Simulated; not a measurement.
# C₃H₆O (singlet): PBE, revPBE, r2SCAN, PBE0, B3LYP, wB97M-V over a series of basis sets, part 2 of 3

Gaussian basis; all electrons in the functionals.

## (16) PBE0, STO-3G

File in.yaml:

```yaml
crystal:
  periodic: [false, false, false]
  atoms:
    - {symbol: O, position_ang: [0.000000, 0.000000, 1.321709]}
    - {symbol: C, position_ang: [0.000000, 0.000000, 0.095178]}
    - {symbol: C, position_ang: [0.000000, 1.285490, -0.700224]}
    - {symbol: C, position_ang: [0.000000, -1.285490, -0.700224]}
    - {symbol: H, position_ang: [0.000000, 2.134917, -0.017347]}
    - {symbol: H, position_ang: [0.000000, -2.134917, -0.017347]}
    - {symbol: H, position_ang: [-0.881086, 1.331548, -1.347895]}
    - {symbol: H, position_ang: [0.881086, 1.331548, -1.347895]}
    - {symbol: H, position_ang: [0.881086, -1.331548, -1.347895]}
    - {symbol: H, position_ang: [-0.881086, -1.331548, -1.347895]}
basis:
  gaussian: {orbitals: STO-3G}
magnetization: {spin_polarized: true, initial_magnetization: 0}
hamiltonian: {xc: {name: PBE0}}
output: {orbitals: {seedname: orbitals}}
```

On the command line:

```console
$ dft run in.yaml --threads 1 --pin off --events-out ev --progress --plain --max-ram 4096MiB --backend cpu
```

Standard output, shortened:

```text
Functional definition: PBE0
  name "PBE0"
  cite "Adamo & Barone, J. Chem. Phys. 110, 6158 (1999) doi:10.1063/1.478522"
  cite "Perdew, Burke & Ernzerhof, Phys. Rev. Lett. 77, 3865 (1996) doi:10.1103/PhysRevLett.77.3865"
  parent pbe
[...]
366 factors; integrals over basis functions are off by at most 2.8e-5 eV
[...]
mean field -5183.16851988 eV, -190.4779298279 hartree, gradient 3.4e-5 eV, S^2 0.000000; 0 other end points of the search recorded, 0 dependent functions left out
reference -5183.16853491 eV, -190.4779303800 hartree; 16, 16 occupied and 10, 10 virtual orbitals, 366 factors
Total energy: -5183.16853491 eV, -190.4779303800 hartree
```

Run time: 1.3 s. Hardware: 1 thread of AMD EPYC 7R13, shared host.

From the report: ⟨S²⟩ of the determinant 0.000 (pure singlet: 0.00).

## (17) PBE0, 6-31G

in.yaml: that of step 16 with these lines changed.

```diff
@@ -14,4 +14,3 @@
 basis:
-  gaussian: {orbitals: STO-3G}
-magnetization: {spin_polarized: true, initial_magnetization: 0}
+  gaussian: {orbitals: 6-31G}
 hamiltonian: {xc: {name: PBE0}}
```

The command is unchanged.

Standard output, shortened:

```text
Functional definition: PBE0
  name "PBE0"
  cite "Adamo & Barone, J. Chem. Phys. 110, 6158 (1999) doi:10.1063/1.478522"
  cite "Perdew, Burke & Ernzerhof, Phys. Rev. Lett. 77, 3865 (1996) doi:10.1103/PhysRevLett.77.3865"
  parent pbe
[...]
648 factors; integrals over basis functions are off by at most 1.9e-4 eV
[...]
mean field -5248.22620710 eV, -192.8687557354 hartree, gradient 1.6e-5 eV, S^2 0.000000; 0 other end points of the search recorded, 0 dependent functions left out
reference -5248.22622059 eV, -192.8687562311 hartree; 16, 16 occupied and 32, 32 virtual orbitals, 648 factors
Total energy: -5248.22622059 eV, -192.8687562311 hartree
```

Run time: 1 s. Hardware: 1 thread of AMD EPYC 7R13, shared host.

## (18) PBE0, 6-31G*

in.yaml: that of step 17 with these lines changed.

```diff
@@ -14,3 +14,3 @@
 basis:
-  gaussian: {orbitals: 6-31G}
+  gaussian: {orbitals: "6-31G*"}
 hamiltonian: {xc: {name: PBE0}}
```

Launched as before.

Standard output, shortened:

```text
Functional definition: PBE0
  name "PBE0"
  cite "Adamo & Barone, J. Chem. Phys. 110, 6158 (1999) doi:10.1063/1.478522"
  cite "Perdew, Burke & Ernzerhof, Phys. Rev. Lett. 77, 3865 (1996) doi:10.1103/PhysRevLett.77.3865"
  parent pbe
[...]
752 factors; integrals over basis functions are off by at most 1.2e-3 eV
[...]
mean field -5249.77841641 eV, -192.9257983756 hartree, gradient 8.1e-5 eV, S^2 0.000000; 0 other end points of the search recorded, 0 dependent functions left out
reference -5249.77842985 eV, -192.9257988694 hartree; 16, 16 occupied and 56, 56 virtual orbitals, 752 factors
Total energy: -5249.77842985 eV, -192.9257988694 hartree
```

It took 1.4 s on 1 thread of AMD EPYC 7R13, shared host.

## (19) PBE0, cc-pVDZ

in.yaml: that of step 18 with these lines changed.

```diff
@@ -14,3 +14,3 @@
 basis:
-  gaussian: {orbitals: "6-31G*"}
+  gaussian: {orbitals: cc-pVDZ}
 hamiltonian: {xc: {name: PBE0}}
```

The command is unchanged.

Standard output, shortened:

```text
Functional definition: PBE0
  name "PBE0"
  cite "Adamo & Barone, J. Chem. Phys. 110, 6158 (1999) doi:10.1063/1.478522"
  cite "Perdew, Burke & Ernzerhof, Phys. Rev. Lett. 77, 3865 (1996) doi:10.1103/PhysRevLett.77.3865"
  parent pbe
[...]
1050 factors; their error is unknown
[...]
mean field -5250.11309096 eV, -192.9380974382 hartree, gradient 2.2e-5 eV, S^2 0.000000; 0 other end points of the search recorded, 0 dependent functions left out
reference -5250.11311349 eV, -192.9380982661 hartree; 16, 16 occupied and 70, 70 virtual orbitals, 1050 factors
Total energy: -5250.11311349 eV, -192.9380982661 hartree
```

Wall time 1.6 s (1 thread of AMD EPYC 7R13, shared host).

## (20) PBE0, cc-pVTZ

in.yaml: that of step 19 with these lines changed.

```diff
@@ -14,4 +14,4 @@
 basis:
-  gaussian: {orbitals: cc-pVDZ}
+  gaussian: {orbitals: cc-pVTZ}
 hamiltonian: {xc: {name: PBE0}}
-output: {orbitals: {seedname: orbitals}}
+output: {forces: true, orbitals: {seedname: orbitals}}
```

On the command line:

```console
$ dft run in.yaml --threads 2 --pin off --events-out ev --progress --plain --max-ram 24576MiB --backend cuda --devices 0, --max-vram 18GiB
```

Standard output, shortened:

```text
Functional definition: PBE0
  name "PBE0"
  cite "Adamo & Barone, J. Chem. Phys. 110, 6158 (1999) doi:10.1063/1.478522"
  cite "Perdew, Burke & Ernzerhof, Phys. Rev. Lett. 77, 3865 (1996) doi:10.1103/PhysRevLett.77.3865"
  parent pbe
[...]
1046 factors; their error is unknown
[...]
mean field -5251.70623556 eV, -192.9966444227 hartree, gradient 5.0e-5 eV, S^2 0.000000; 0 other end points of the search recorded, 0 dependent functions left out
[...]
Atom 6 at    -0.881086     1.331548    -1.347895 Å, force     0.052249    -0.018763     0.015013 eV/Å
Atom 7 at     0.881086     1.331548    -1.347895 Å, force    -0.052249    -0.018763     0.015013 eV/Å
Atom 8 at     0.881086    -1.331548    -1.347895 Å, force    -0.052249     0.018763     0.015013 eV/Å
Atom 9 at    -0.881086    -1.331548    -1.347895 Å, force     0.052249     0.018763     0.015013 eV/Å
Dipole moment:    -0.000000     0.000000    -0.627345 e Å
```

Run time: 16 s. Hardware: 1 × H100 (card shared with other runs) with 2 threads of AMD EPYC 7R13, shared host; peak host memory 0.79 GiB.

Orbitals, density, ELF and potential are computed afterwards from the orbital file.

Frontier orbitals at PBE0/cc-pVTZ, with the share of their density that lies nearest to each atom:

```tsv
orbital	energy (eV)	lies on
HOMO	-7.20	O1 68 %; C3, C4 about 9 % each; C2 6 %
LUMO	-0.42	C2 45 %; O1 30 %
```

ELF in a plane through or near 6 of the atoms.

Ten even steps from '0' (0.00) to '9' (1.00):
```
0000000000000000000000000000
0000000000000000000000000000
0000000000000000000000000000
0000000000000000000000000000
0000000000000000000000000000
0000000000000000000000000000
0000000012220000222100000000
0000000135541001455310000000
0000001345553113555431000000
0000256774717557261676520000
0000699995369459534999961000
0001799998566226658999981000
0000489971016776101799840000
0000035200158458510035300000
0000000001589669851000000000
0000000002578888752000000000
0000000000235555320000000000
0000000000000000000000000000
0000000000000000000000000000
0000000000000000000000000000
```
The map spans 9.5 Å across and 8.9 Å up, centred on the molecule. Atoms in the plane (x, y in Å): O1 (0.0, -1.9), C2 (0.0, -0.6), C3 (1.3, 0.2), C4 (-1.3, 0.2), H5 (2.1, -0.5), H6 (-2.1, -0.5).

log10 of the density (e/Å³) in the same plane.

Ten even steps from ' ' (-4.0) to '@' (2.4):
```
                                                        
                                                        
                                                        
                                                        
              ....::::............::::....              
          ....::::------::::::::------::::....          
        ....::----======--------======----::....        
      ....::--====++++++========++++++====--::....      
      ..::--==++++******++++++++******++++==--::..      
    ..::----==++**##@@****++++****@@##**++==----::..    
    ..::--==++****************************++==--::..    
    ..::--==++******++****%%%%****++******++==--::..    
    ....::--==========++********++==========--::....    
      ..::::------====++**%%%%**++====------::::..      
        ......::::--==++**####**++==--::::......        
              ..::--====++****++====--::..              
                ..::----========----::..                
                  ....::::::::::::....                  
                        ........                        
                                                        
```
The map spans 9.5 Å across and 8.9 Å up, centred on the molecule. Atoms in the plane (x, y in Å): O1 (0.0, -1.9), C2 (0.0, -0.6), C3 (1.3, 0.2), C4 (-1.3, 0.2), H5 (2.1, -0.5), H6 (-2.1, -0.5).

On the surface of density 0.002 e/bohr³ the electrostatic potential runs from -1.69 V near O1 to 1.19 V near H7.

## (21) PBE0, cc-pVQZ

in.yaml: that of step 20 with these lines changed.

```diff
@@ -14,4 +14,4 @@
 basis:
-  gaussian: {orbitals: cc-pVTZ}
+  gaussian: {orbitals: cc-pVQZ}
 hamiltonian: {xc: {name: PBE0}}
-output: {forces: true, orbitals: {seedname: orbitals}}
+output: {orbitals: {seedname: orbitals}}
```

The command is unchanged.

Standard output, shortened:

```text
Functional definition: PBE0
  name "PBE0"
  cite "Adamo & Barone, J. Chem. Phys. 110, 6158 (1999) doi:10.1063/1.478522"
  cite "Perdew, Burke & Ernzerhof, Phys. Rev. Lett. 77, 3865 (1996) doi:10.1103/PhysRevLett.77.3865"
  parent pbe
[...]
1119 factors; their error is unknown
[...]
mean field -5252.12323073 eV, -193.0119687125 hartree, gradient 3.4e-5 eV, S^2 0.000000; 0 other end points of the search recorded, 0 dependent functions left out
reference -5252.12326159 eV, -193.0119698463 hartree; 16, 16 occupied and 384, 384 virtual orbitals, 1119 factors
Total energy: -5252.12326159 eV, -193.0119698463 hartree
```

Wall time 28 s (1 × H100 (card shared with other runs) with 2 threads of AMD EPYC 7R13, shared host); peak host memory 0.88 GiB.

## (22) B3LYP, STO-3G

in.yaml: that of step 21 with these lines changed.

```diff
@@ -14,4 +14,4 @@
 basis:
-  gaussian: {orbitals: cc-pVQZ}
-hamiltonian: {xc: {name: PBE0}}
-output: {orbitals: {seedname: orbitals}}
+  gaussian: {orbitals: STO-3G}
+magnetization: {spin_polarized: true, initial_magnetization: 0}
+hamiltonian: {xc: {name: B3LYP}}
```

On the command line:

```console
$ dft run in.yaml --threads 1 --pin off --events-out ev --progress --plain --max-ram 4096MiB --backend cpu
```

Standard output, shortened:

```text
Functional definition: B3LYP
  name "B3LYP"
  cite "Stephens, Devlin, Chabalowski & Frisch, J. Phys. Chem. 98, 11623 (1994) doi:10.1021/j100096a001"
  cite "Becke, Phys. Rev. A 38, 3098 (1988) doi:10.1103/PhysRevA.38.3098"
  cite "Lee, Yang & Parr, Phys. Rev. B 37, 785 (1988) doi:10.1103/PhysRevB.37.785"
  cite "Vosko, Wilk & Nusair, Can. J. Phys. 58, 1200 (1980) doi:10.1139/p80-159"
[...]
366 factors; integrals over basis functions are off by at most 2.8e-5 eV
[...]
mean field -5188.42157493 eV, -190.6709760401 hartree, gradient 2.1e-5 eV, S^2 0.000000; 0 other end points of the search recorded, 0 dependent functions left out
reference -5188.42173878 eV, -190.6709820617 hartree; 16, 16 occupied and 10, 10 virtual orbitals, 366 factors
Total energy: -5188.42173878 eV, -190.6709820617 hartree
```

Wall time 1.1 s (1 thread of AMD EPYC 7R13, shared host).

From the report: ⟨S²⟩ of the determinant 0.000 (pure singlet: 0.00).

## (23) B3LYP, 6-31G

in.yaml: that of step 22 with these lines changed.

```diff
@@ -14,4 +14,3 @@
 basis:
-  gaussian: {orbitals: STO-3G}
-magnetization: {spin_polarized: true, initial_magnetization: 0}
+  gaussian: {orbitals: 6-31G}
 hamiltonian: {xc: {name: B3LYP}}
```

Same command.

Standard output, shortened:

```text
Functional definition: B3LYP
  name "B3LYP"
  cite "Stephens, Devlin, Chabalowski & Frisch, J. Phys. Chem. 98, 11623 (1994) doi:10.1021/j100096a001"
  cite "Becke, Phys. Rev. A 38, 3098 (1988) doi:10.1103/PhysRevA.38.3098"
  cite "Lee, Yang & Parr, Phys. Rev. B 37, 785 (1988) doi:10.1103/PhysRevB.37.785"
  cite "Vosko, Wilk & Nusair, Can. J. Phys. 58, 1200 (1980) doi:10.1139/p80-159"
[...]
648 factors; integrals over basis functions are off by at most 1.9e-4 eV
[...]
mean field -5254.50145861 eV, -193.0993669750 hartree, gradient 1.2e-5 eV, S^2 0.000000; 0 other end points of the search recorded, 0 dependent functions left out
reference -5254.50162089 eV, -193.0993729386 hartree; 16, 16 occupied and 32, 32 virtual orbitals, 648 factors
Total energy: -5254.50162089 eV, -193.0993729386 hartree
```

Run time: 1 s. Hardware: 1 thread of AMD EPYC 7R13, shared host.

## (24) B3LYP, 6-31G*

in.yaml: that of step 23 with these lines changed.

```diff
@@ -14,3 +14,3 @@
 basis:
-  gaussian: {orbitals: 6-31G}
+  gaussian: {orbitals: "6-31G*"}
 hamiltonian: {xc: {name: B3LYP}}
```

The command is unchanged.

Standard output, shortened:

```text
Functional definition: B3LYP
  name "B3LYP"
  cite "Stephens, Devlin, Chabalowski & Frisch, J. Phys. Chem. 98, 11623 (1994) doi:10.1021/j100096a001"
  cite "Becke, Phys. Rev. A 38, 3098 (1988) doi:10.1103/PhysRevA.38.3098"
  cite "Lee, Yang & Parr, Phys. Rev. B 37, 785 (1988) doi:10.1103/PhysRevB.37.785"
  cite "Vosko, Wilk & Nusair, Can. J. Phys. 58, 1200 (1980) doi:10.1139/p80-159"
[...]
900 factors; their error is unknown
[...]
mean field -5256.02626727 eV, -193.1554026595 hartree, gradient 1.9e-5 eV, S^2 0.000000; 0 other end points of the search recorded, 0 dependent functions left out
reference -5256.02642912 eV, -193.1554086075 hartree; 16, 16 occupied and 56, 56 virtual orbitals, 900 factors
Total energy: -5256.02642912 eV, -193.1554086075 hartree
```

Run time: 1.3 s. Hardware: 1 thread of AMD EPYC 7R13, shared host.

## (25) B3LYP, cc-pVDZ

in.yaml: that of step 24 with these lines changed.

```diff
@@ -14,3 +14,3 @@
 basis:
-  gaussian: {orbitals: "6-31G*"}
+  gaussian: {orbitals: cc-pVDZ}
 hamiltonian: {xc: {name: B3LYP}}
```

Launched as before.

Standard output, shortened:

```text
Functional definition: B3LYP
  name "B3LYP"
  cite "Stephens, Devlin, Chabalowski & Frisch, J. Phys. Chem. 98, 11623 (1994) doi:10.1021/j100096a001"
  cite "Becke, Phys. Rev. A 38, 3098 (1988) doi:10.1103/PhysRevA.38.3098"
  cite "Lee, Yang & Parr, Phys. Rev. B 37, 785 (1988) doi:10.1103/PhysRevB.37.785"
  cite "Vosko, Wilk & Nusair, Can. J. Phys. 58, 1200 (1980) doi:10.1139/p80-159"
[...]
1023 factors; their error is unknown
[...]
mean field -5256.25300513 eV, -193.1637351222 hartree, gradient 2.3e-5 eV, S^2 0.000000; 0 other end points of the search recorded, 0 dependent functions left out
reference -5256.25321176 eV, -193.1637427159 hartree; 16, 16 occupied and 70, 70 virtual orbitals, 1023 factors
Total energy: -5256.25321176 eV, -193.1637427159 hartree
```

It took 1.8 s on 1 thread of AMD EPYC 7R13, shared host.

## (26) B3LYP, cc-pVTZ

in.yaml: that of step 25 with these lines changed.

```diff
@@ -14,3 +14,3 @@
 basis:
-  gaussian: {orbitals: cc-pVDZ}
+  gaussian: {orbitals: cc-pVTZ}
 hamiltonian: {xc: {name: B3LYP}}
```

On the command line:

```console
$ dft run in.yaml --threads 2 --pin off --events-out ev --progress --plain --max-ram 24576MiB --backend cuda --devices 0, --max-vram 18GiB
```

Standard output, shortened:

```text
Functional definition: B3LYP
  name "B3LYP"
  cite "Stephens, Devlin, Chabalowski & Frisch, J. Phys. Chem. 98, 11623 (1994) doi:10.1021/j100096a001"
  cite "Becke, Phys. Rev. A 38, 3098 (1988) doi:10.1103/PhysRevA.38.3098"
  cite "Lee, Yang & Parr, Phys. Rev. B 37, 785 (1988) doi:10.1103/PhysRevB.37.785"
  cite "Vosko, Wilk & Nusair, Can. J. Phys. 58, 1200 (1980) doi:10.1139/p80-159"
[...]
1019 factors; their error is unknown
[...]
mean field -5258.12892632 eV, -193.2326739546 hartree, gradient 3.2e-5 eV, S^2 0.000000; 0 other end points of the search recorded, 0 dependent functions left out
reference -5258.12916003 eV, -193.2326825430 hartree; 16, 16 occupied and 188, 188 virtual orbitals, 1019 factors
Total energy: -5258.12916003 eV, -193.2326825430 hartree
```

It took 16 s on 1 × H100 (card shared with other runs) with 2 threads of AMD EPYC 7R13, shared host; peak host memory 0.78 GiB.

(Part 2 of 3 ends here.)
